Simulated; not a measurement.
**SiNH (singlet): the correlation ladder at distance Si1–N2 = 2.432 Å, 6-31G**

Aim: climb from Hartree-Fock through coupled cluster and multireference methods for SiNH (singlet) at one geometry and basis, and see what each rung misses.

The runs use an electronic-structure code, Gaussian basis; 6-31G, core rule «outside noble gas», up to 6 orbitals frozen.

To be run: UHF; CCSD(T) on RHF; CCSD(T) on UHF; BCCD(T) on RHF; CISD; CCSDT(Q) on RHF; CCSDT(Q) on UHF; CISDTQ; CCSDTQ on RHF; CASSCF and MRCISD+Q, 2 electrons in 2 orbitals; CASSCF and NEVPT2, 2 electrons in 2 orbitals; CASSCF and MRCISD+Q, 10 electrons in 9 orbitals; CASSCF and NEVPT4(SD), 10 electrons in 9 orbitals; CASSCF and NEVPT2, 10 electrons in 9 orbitals; Full CI.

29 further runs of the same task are left out: 5 for a known fault of the program, 19 that didn't finish, 5 set aside as unsound or not needed.

**1. The system**

The geometry derives from a PBE0/def2-TZVP stationary point (not a proven minimum). One bond is set to the value named and the two fragments are kept rigid.

3 atoms, charge 0, spin multiplicity 1.

Atoms are counted from 1 here; the program's logs count them from 0.

Bond lengths: Si1–H3 1.487 Å.

In the tables R marks a restricted determinant and U an unrestricted one; 'valence' is the active space of 10 electrons in 9 orbitals; 'pair' is the active space of 2 electrons in 2 orbitals; energies count from the table's Hartree-Fock row.

**2. UHF**

in.yaml reads:

```yaml
crystal:
  periodic: [false, false, false]
  atoms:
    - {symbol: Si, position_ang: [0.000000, 0.000000, 0.314949]}
    - {symbol: N, position_ang: [0.000000, 0.000000, -2.117051]}
    - {symbol: H, position_ang: [0.000000, 0.000000, 1.802101]}
basis:
  gaussian: {orbitals: 6-31G}
magnetization: {spin_polarized: true, initial_magnetization: 0}
hamiltonian: {xc: hf}
output: {orbitals: {seedname: orbitals}}
```

Command:

```console
dft run in.yaml --threads 1 --pin off --events-out ev --progress --plain --max-ram 2393MiB
```

Log:

```text
Functional definition: HF
  name "HF"
  cite "Fock, Z. Phys. 61, 126 (1930) doi:10.1007/BF01340294"
  parent pbe
  exchange = exact_x
  correlation = 0
304 factors; integrals over basis functions are off by at most 2.0e-4 eV
mean field evaluation 1: about -9335.3651 eV, gradient 4.1e1 eV
mean field evaluation 2: about -9335.3903 eV, gradient 4.1e1 eV
mean field evaluation 4: about -9342.4001 eV, gradient 2.9e1 eV
mean field evaluation 8: about -9348.4920 eV, gradient 4.5e-1 eV
mean field evaluation 16: about -9348.4942 eV, gradient 1.1e-3 eV
mean field evaluation 32: about -9348.5583 eV, gradient 9.4e-5 eV
mean field evaluation 64: about -9349.5853 eV, gradient 2.0e0 eV
mean field evaluation 96: about -9348.8969 eV, gradient 9.9e0 eV
mean field evaluation 128: about -9351.5751 eV, gradient 2.9e0 eV
mean field evaluation 160: about -9349.1891 eV, gradient 5.1e0 eV
mean field evaluation 192: about -9341.9814 eV, gradient 2.5e1 eV
mean field evaluation 224: about -9344.3302 eV, gradient 8.7e0 eV
mean field -9354.00047701 eV, -343.7531771610 hartree, gradient 4.2e-6 eV, S^2 2.737340; 5 other end points of the search recorded, 0 dependent functions left out
reference -9354.00047701 eV, -343.7531771610 hartree; 11, 11 occupied and 13, 13 virtual orbitals, 304 factors
Total energy: -9354.00047701 eV, -343.7531771610 hartree
```

It took 0.51 s on 1 thread of Arm Neoverse V1, shared host.

From the report: ⟨S²⟩ of the determinant 2.737 (pure singlet: 0.00). The determinant is far from a pure spin state, so its energy mixes those of several spin states (harmless only where they are near-degenerate, as at dissociation).

The unrestricted solution breaks the spin symmetry, so the restricted determinant is unstable here.

**3. CCSD(T) on RHF**

Edit in.yaml of step 2 so:

```diff
@@ -8,4 +8,3 @@
   gaussian: {orbitals: 6-31G}
-magnetization: {spin_polarized: true, initial_magnetization: 0}
-hamiltonian: {xc: hf}
-output: {orbitals: {seedname: orbitals}}
+magnetization: {spin_polarized: false}
+correlation: {method: ccsd_t, electrons: outside_noble_gas}
```

The command is unchanged.

Log, shortened:

```text
Functional definition: HF
  name "HF"
  cite "Fock, Z. Phys. 61, 126 (1930) doi:10.1007/BF01340294"
  parent pbe
[...]
304 factors; integrals over basis functions are off by at most 2.0e-4 eV
[...]
mean field -9348.55827802 eV, -343.5531800370 hartree, gradient 1.4e-6 eV, S^2 0.000000; 16 other end points of the search recorded, 0 dependent functions left out; unrestricted orbitals would lower it
[...]
determinant -9348.55827802 eV, -343.5531800370 hartree, with singles and doubles -9354.51805598 eV, -343.7721978372 hartree
determinant -9348.49417578 eV, -343.5508243231 hartree, with singles and doubles -9355.27116297 eV, -343.7998740084 hartree
determinant -9347.26563261 eV, -343.5056761943 hartree, with singles and doubles -9352.40010250 eV, -343.6943644825 hartree
determinant -9346.43294513 eV, -343.4750754936 hartree, with singles and doubles -9350.88639906 eV, -343.6387369071 hartree
determinant -9340.71625877 eV, -343.2649911449 hartree, with singles and doubles -9344.81428497 eV, -343.4155908299 hartree
[...]
unrestricted determinant -9354.00047701 eV, -343.7531771610 hartree, S^2 2.7373
6 core orbitals not correlated: weight in the atoms' cores, before any rotation towards them, 1.000 or more for the frozen orbitals, at most 0.000 for the correlated occupied ones
reference -9348.49417578 eV, -343.5508243231 hartree; 5, 5 occupied and 13, 13 virtual orbitals, 304 factors
second order -5.35810007 eV of doubles, -0.00000000 eV of singles
cycle   1  -6.78462271 eV  change   -7.6e-3 eV  update   2.4e-2
[...]
cycle  14  -6.90954772 eV  change    5.9e-6 eV  update   4.9e-6
perturbative correction -1.60841589 eV, -0.0591081939 hartree
WARN: the results are in doubt because among natural orbitals full CI differs from the method by +0.213 eV
Total energy: -9357.01213940 eV, -343.8638537122 hartree
In doubt: among natural orbitals full CI differs from the method by +0.213 eV
```

Wall time 1.2 s (1 thread of Arm Neoverse V1, shared host).

From the report: correlation -8.5180 eV; T1 0.203; largest double amplitude 0.27. The program marks this result as in doubt; its last lines say why.

**4. CCSD(T) on UHF**

Edit in.yaml of step 3 so:

```diff
@@ -8,3 +8,3 @@
   gaussian: {orbitals: 6-31G}
-magnetization: {spin_polarized: false}
+magnetization: {spin_polarized: true, initial_magnetization: 0}
 correlation: {method: ccsd_t, electrons: outside_noble_gas}
```

Launched as before.

Log, shortened:

```text
Functional definition: HF
  name "HF"
  cite "Fock, Z. Phys. 61, 126 (1930) doi:10.1007/BF01340294"
  parent pbe
[...]
304 factors; integrals over basis functions are off by at most 2.0e-4 eV
[...]
mean field -9354.00047701 eV, -343.7531771610 hartree, gradient 2.7e-6 eV, S^2 2.737340; 19 other end points of the search recorded, 0 dependent functions left out
determinant -9354.00047701 eV, -343.7531771610 hartree, with singles and doubles -9356.27426277 eV, -343.8367372462 hartree
determinant -9352.29558448 eV, -343.6905235160 hartree, with singles and doubles -9355.53482936 eV, -343.8095635697 hartree
determinant -9352.18109582 eV, -343.6863161355 hartree, with singles and doubles -9355.28892978 eV, -343.8005269270 hartree
determinant -9351.89035551 eV, -343.6756316260 hartree, with singles and doubles -9355.10933948 eV, -343.7939271049 hartree
[...]
determinant -9351.77586843 eV, -343.6714243036 hartree, with singles and doubles -9356.31574241 eV, -343.8382615951 hartree
determinant -9351.29763007 eV, -343.6538493680 hartree, with singles and doubles -9356.21616894 eV, -343.8346023373 hartree
6 core orbitals not correlated: weight in the atoms' cores, before any rotation towards them, 1.000 or more for the frozen orbitals, at most 0.000 for the correlated occupied ones
reference -9354.00047701 eV, -343.7531771610 hartree; 5, 5 occupied and 13, 13 virtual orbitals, 304 factors
second order -1.50330416 eV of doubles, -0.00000000 eV of singles
cycle   1  -2.37835003 eV  change    3.0e-6 eV  update   6.8e-6
[...]
cycle   7  -2.37832743 eV  change    2.2e-6 eV  update   9.6e-7
perturbative correction -0.11219718 eV, -0.0041231705 hartree
WARN: the results are in doubt because among natural orbitals full CI differs from the method by -0.171 eV
Total energy: -9356.49100163 eV, -343.8447022524 hartree
In doubt: among natural orbitals full CI differs from the method by -0.171 eV
```

Wall time 2.6 s (1 thread of Arm Neoverse V1, shared host).

From the report: ⟨S²⟩ of the determinant 2.737 (pure singlet: 0.00); correlation -2.4905 eV; T1 0.067; largest double amplitude 0.12. The determinant is far from a pure spin state, so its energy mixes those of several spin states (harmless only where they are near-degenerate, as at dissociation). The program marks this result as in doubt; its last lines say why.

**5. BCCD(T) on RHF**

Edit in.yaml of step 4 so:

```diff
@@ -8,3 +8,3 @@
   gaussian: {orbitals: 6-31G}
-magnetization: {spin_polarized: true, initial_magnetization: 0}
-correlation: {method: ccsd_t, electrons: outside_noble_gas}
+magnetization: {spin_polarized: false}
+correlation: {method: bccd_t, electrons: outside_noble_gas}
```

The command is unchanged.

Log, shortened:

```text
Functional definition: HF
  name "HF"
  cite "Fock, Z. Phys. 61, 126 (1930) doi:10.1007/BF01340294"
  parent pbe
[...]
304 factors; integrals over basis functions are off by at most 2.0e-4 eV
[...]
mean field -9348.55827802 eV, -343.5531800370 hartree, gradient 1.4e-6 eV, S^2 0.000000; 16 other end points of the search recorded, 0 dependent functions left out; unrestricted orbitals would lower it
[...]
determinant -9348.55827802 eV, -343.5531800370 hartree, with singles and doubles -9354.51805598 eV, -343.7721978372 hartree
determinant -9348.49417578 eV, -343.5508243231 hartree, with singles and doubles -9355.27116297 eV, -343.7998740084 hartree
determinant -9347.26563261 eV, -343.5056761943 hartree, with singles and doubles -9352.40010250 eV, -343.6943644825 hartree
determinant -9346.43294513 eV, -343.4750754936 hartree, with singles and doubles -9350.88639906 eV, -343.6387369071 hartree
determinant -9340.71625877 eV, -343.2649911449 hartree, with singles and doubles -9344.81428497 eV, -343.4155908299 hartree
[...]
unrestricted determinant -9354.00047701 eV, -343.7531771610 hartree, S^2 2.7373
6 core orbitals not correlated: weight in the atoms' cores, before any rotation towards them, 1.000 or more for the frozen orbitals, at most 0.000 for the correlated occupied ones
reference -9348.49417578 eV, -343.5508243231 hartree; 5, 5 occupied and 13, 13 virtual orbitals, 304 factors
second order -5.35810007 eV of doubles, -0.00000000 eV of singles
cycle   1  -3.08730630 eV  change     3.7e0 eV  update   4.2e-1
[...]
the amplitudes didn't converge, or were refused; trying again from first-order amplitudes
[...]
cycle  26  -8.03835113 eV  change    9.1e-6 eV  update   9.3e-7
perturbative correction -1.88065527 eV, -0.0691128063 hartree
WARN: the results are in doubt because among natural orbitals full CI differs from the method by +1.171 eV
Total energy: -9358.41318218 eV, -343.9153410848 hartree
In doubt: among natural orbitals full CI differs from the method by +1.171 eV
```

It took 1.5 s on 1 thread of Arm Neoverse V1, shared host.

From the report: correlation -9.9190 eV; largest double amplitude 0.52. Mind the lines of doubt at the end of the log.

**6. CISD**

Edit in.yaml of step 5 so:

```diff
@@ -8,3 +8,2 @@
   gaussian: {orbitals: 6-31G}
-magnetization: {spin_polarized: false}
-correlation: {method: bccd_t, electrons: outside_noble_gas}
+correlation: {active_space: {ras: {orbitals: [5, 0, 13], electrons: 10, max_holes: 2, max_particles: 2}, fixed_orbitals: true}}
```

Same command.

Log, shortened:

```text
Functional definition: HF
  name "HF"
  cite "Fock, Z. Phys. 61, 126 (1930) doi:10.1007/BF01340294"
  parent pbe
[...]
304 factors; integrals over basis functions are off by at most 2.0e-4 eV
[...]
mean field -9348.55827802 eV, -343.5531800370 hartree, gradient 1.4e-6 eV, S^2 0.000000; 16 other end points of the search recorded, 0 dependent functions left out
reference -9348.55827802 eV, -343.5531800370 hartree; 11, 11 occupied and 13, 13 virtual orbitals, 304 factors
state -9354.12482051 eV, -343.7577467003 hartree
Total energy: -9354.12482051 eV, -343.7577467003 hartree
```

Run time: 0.78 s. Hardware: 1 thread of Arm Neoverse V1, shared host.

From the report: 1,764 determinants.

**7. CCSDT(Q) on RHF**

Edit in.yaml of step 6 so:

```diff
@@ -8,2 +8,3 @@
   gaussian: {orbitals: 6-31G}
-correlation: {active_space: {ras: {orbitals: [5, 0, 13], electrons: 10, max_holes: 2, max_particles: 2}, fixed_orbitals: true}}
+magnetization: {spin_polarized: false}
+correlation: {method: ccsdt_q, electrons: outside_noble_gas}
```

Same command.

Log, shortened:

```text
Functional definition: HF
  name "HF"
  cite "Fock, Z. Phys. 61, 126 (1930) doi:10.1007/BF01340294"
  parent pbe
[...]
505 factors; integrals over basis functions are off by at most 3.5e-8 eV
[...]
mean field -9348.55836341 eV, -343.5531831748 hartree, gradient 1.4e-6 eV, S^2 0.000000; 16 other end points of the search recorded, 0 dependent functions left out; unrestricted orbitals would lower it
[...]
determinant -9348.55836341 eV, -343.5531831748 hartree, with singles and doubles -9354.51817608 eV, -343.7722022509 hartree
determinant -9348.49427521 eV, -343.5508279770 hartree, with singles and doubles -9355.27126749 eV, -343.7998778496 hartree
determinant -9347.26568222 eV, -343.5056780175 hartree, with singles and doubles -9352.40018612 eV, -343.6943675553 hartree
determinant -9346.43303174 eV, -343.4750786766 hartree, with singles and doubles -9350.88650197 eV, -343.6387406890 hartree
determinant -9340.71637753 eV, -343.2649955091 hartree, with singles and doubles -9344.81432241 eV, -343.4155922057 hartree
[...]
unrestricted determinant -9354.00052694 eV, -343.7531789957 hartree, S^2 2.7373
6 core orbitals not correlated: weight in the atoms' cores, before any rotation towards them, 1.000 or more for the frozen orbitals, at most 0.000 for the correlated occupied ones
reference -9348.49427521 eV, -343.5508279770 hartree; 5, 5 occupied and 13, 13 virtual orbitals, 505 factors
second order -5.35817019 eV of doubles, -0.00000000 eV of singles
cycle   1  -4.05143474 eV  change     1.3e0 eV  update   5.6e-1
[...]
cycle  33  -8.22476485 eV  change    6.3e-8 eV  update   3.8e-7
perturbative correction -0.83937710 eV, -0.0308465395 hartree
WARN: the results are in doubt because among natural orbitals full CI differs from the method by +0.570 eV
Total energy: -9357.55841716 eV, -343.8839290497 hartree
In doubt: among natural orbitals full CI differs from the method by +0.570 eV
```

It took 2.2 s on 1 thread of Arm Neoverse V1, shared host.

From the report: correlation -9.0641 eV; T1 0.236; largest double amplitude 0.50. Mind the lines of doubt at the end of the log.

**8. CCSDT(Q) on UHF**

Edit in.yaml of step 7 so:

```diff
@@ -8,3 +8,3 @@
   gaussian: {orbitals: 6-31G}
-magnetization: {spin_polarized: false}
+magnetization: {spin_polarized: true, initial_magnetization: 0}
 correlation: {method: ccsdt_q, electrons: outside_noble_gas}
```

Same command.

Log, shortened:

```text
Functional definition: HF
  name "HF"
  cite "Fock, Z. Phys. 61, 126 (1930) doi:10.1007/BF01340294"
  parent pbe
[...]
505 factors; integrals over basis functions are off by at most 3.5e-8 eV
[...]
mean field -9354.00052694 eV, -343.7531789958 hartree, gradient 1.7e-6 eV, S^2 2.737341; 21 other end points of the search recorded, 0 dependent functions left out
determinant -9354.00052694 eV, -343.7531789958 hartree, with singles and doubles -9356.27429176 eV, -343.8367383115 hartree
determinant -9352.29567851 eV, -343.6905269717 hartree, with singles and doubles -9355.53491101 eV, -343.8095665702 hartree
determinant -9352.18119570 eV, -343.6863198060 hartree, with singles and doubles -9355.28901984 eV, -343.8005302365 hartree
determinant -9351.89045007 eV, -343.6756351010 hartree, with singles and doubles -9355.10943523 eV, -343.7939306239 hartree
[...]
determinant -9351.77593754 eV, -343.6714268432 hartree, with singles and doubles -9356.31577222 eV, -343.8382626906 hartree
determinant -9351.29772589 eV, -343.6538528891 hartree, with singles and doubles -9356.21620691 eV, -343.8346037329 hartree
6 core orbitals not correlated: weight in the atoms' cores, before any rotation towards them, 1.000 or more for the frozen orbitals, at most 0.000 for the correlated occupied ones
reference -9354.00052694 eV, -343.7531789958 hartree; 5, 5 occupied and 13, 13 virtual orbitals, 505 factors
second order -1.50330143 eV of doubles, -0.00000000 eV of singles
cycle   1  -1.85066692 eV  change   -3.5e-1 eV  update   6.7e-2
[...]
cycle  43  -2.62662878 eV  change    2.1e-7 eV  update   8.2e-8
perturbative correction -0.02889956 eV, -0.0010620392 hartree
WARN: the results are in doubt because among natural orbitals full CI differs from the method by -0.129 eV
Total energy: -9356.65605528 eV, -343.8507678622 hartree
In doubt: among natural orbitals full CI differs from the method by -0.129 eV
```

Wall time 7.5 s (1 thread of Arm Neoverse V1, shared host).

From the report: ⟨S²⟩ of the determinant 2.737 (pure singlet: 0.00); correlation -2.6555 eV; T1 0.094; largest double amplitude 0.24. The determinant is far from a pure spin state, so its energy mixes those of several spin states (harmless only where they are near-degenerate, as at dissociation). Mind the lines of doubt at the end of the log.

**9. CISDTQ**

Edit in.yaml of step 8 so:

```diff
@@ -8,3 +8,2 @@
   gaussian: {orbitals: 6-31G}
-magnetization: {spin_polarized: true, initial_magnetization: 0}
-correlation: {method: ccsdt_q, electrons: outside_noble_gas}
+correlation: {active_space: {ras: {orbitals: [5, 0, 13], electrons: 10, max_holes: 4, max_particles: 4}, fixed_orbitals: true}}
```

Same command.

Log, shortened:

```text
Functional definition: HF
  name "HF"
  cite "Fock, Z. Phys. 61, 126 (1930) doi:10.1007/BF01340294"
  parent pbe
[...]
304 factors; integrals over basis functions are off by at most 2.0e-4 eV
[...]
mean field -9348.55827802 eV, -343.5531800370 hartree, gradient 1.4e-6 eV, S^2 0.000000; 16 other end points of the search recorded, 0 dependent functions left out
reference -9348.55827802 eV, -343.5531800370 hartree; 11, 11 occupied and 13, 13 virtual orbitals, 304 factors
state -9356.30097577 eV, -343.8377189309 hartree
Total energy: -9356.30097577 eV, -343.8377189309 hartree
```

Run time: 5.5 s. Hardware: 1 thread of Arm Neoverse V1, shared host.

From the report: 276,306 determinants.

**10. CCSDTQ on RHF**

Edit in.yaml of step 9 so:

```diff
@@ -8,2 +8,3 @@
   gaussian: {orbitals: 6-31G}
-correlation: {active_space: {ras: {orbitals: [5, 0, 13], electrons: 10, max_holes: 4, max_particles: 4}, fixed_orbitals: true}}
+magnetization: {spin_polarized: false}
+correlation: {method: ccsdtq, electrons: outside_noble_gas}
```

Same command.

Log, shortened:

```text
Functional definition: HF
  name "HF"
  cite "Fock, Z. Phys. 61, 126 (1930) doi:10.1007/BF01340294"
  parent pbe
[...]
505 factors; integrals over basis functions are off by at most 3.5e-8 eV
[...]
mean field -9348.55836341 eV, -343.5531831748 hartree, gradient 1.4e-6 eV, S^2 0.000000; 16 other end points of the search recorded, 0 dependent functions left out; unrestricted orbitals would lower it
[...]
determinant -9348.55836341 eV, -343.5531831748 hartree, with singles and doubles -9354.51817608 eV, -343.7722022509 hartree
determinant -9348.49427521 eV, -343.5508279770 hartree, with singles and doubles -9355.27126749 eV, -343.7998778496 hartree
determinant -9347.26568222 eV, -343.5056780175 hartree, with singles and doubles -9352.40018612 eV, -343.6943675553 hartree
determinant -9346.43303174 eV, -343.4750786766 hartree, with singles and doubles -9350.88650197 eV, -343.6387406890 hartree
determinant -9340.71637753 eV, -343.2649955091 hartree, with singles and doubles -9344.81432241 eV, -343.4155922057 hartree
[...]
unrestricted determinant -9354.00052694 eV, -343.7531789957 hartree, S^2 2.7373
6 core orbitals not correlated: weight in the atoms' cores, before any rotation towards them, 1.000 or more for the frozen orbitals, at most 0.000 for the correlated occupied ones
reference -9348.49427521 eV, -343.5508279770 hartree; 5, 5 occupied and 13, 13 virtual orbitals, 505 factors
second order -5.35817019 eV of doubles, -0.00000000 eV of singles
cycle   1  -4.05143329 eV  change     1.3e0 eV  update   5.6e-1
[...]
cycle  42  -8.28223927 eV  change   -1.4e-7 eV  update   3.3e-7
Total energy: -9356.77651448 eV, -343.8551946564 hartree
```

Wall time 19 s (1 thread of Arm Neoverse V1, shared host).

From the report: correlation -8.2822 eV; T1 0.225; largest double amplitude 0.49.

(Part 1 of 2 ends here.)
